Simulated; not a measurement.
With r²SCAN (plane waves, PAW), SnSe2 in the CdI2 type structure (P-3m1) relaxes to a = 3.841 Å, c = 6.527 Å. Sn has 6 nearest neighbours from 2.72 Å (octahedral); Se has 3 nearest neighbours from 2.72 Å (trigonal pyramidal). Its formation energy from the elements is -0.43 eV/atom, with no fitted shifts.

It is gapped at this level: 0.99 eV (indirect).

Measured, for comparison: gap (eV) 0.98 [indirect; temperature not stated; as given in Joseph M. Gonzalez, Ivan I. Oleynik, Physical review. B. (2016), arXiv:1609.04381] against 0.99 (no spin–orbit coupling); c (Å) 6.140 [temperature not stated; as given in Joseph M. Gonzalez, Ivan I. Oleynik, Physical review. B. (2016), arXiv:1609.04381] against 6.527; ΔH_f (eV/atom) -0.43 [room temperature; 298 K; as given in Yubo Zhang, Daniil A. Kitchaev, Julia Yang et al., npj Computational Materials (2018), doi:10.1038/s41524-018-0065-z] against -0.43. The calculation is for a static lattice.

The cell was relaxed with r²SCAN under the symmetry of its start. A crystal of weakly bound layers computed without a dispersion correction: the cell and the soft elastic constants depend strongly on that. The references are the lowest solids computed at this level, not always the standard phases. Scalar-relativistic: spin–orbit coupling is off unless named, which matters more the heavier the elements.

Potentials: the later of the program's two PAW sets.
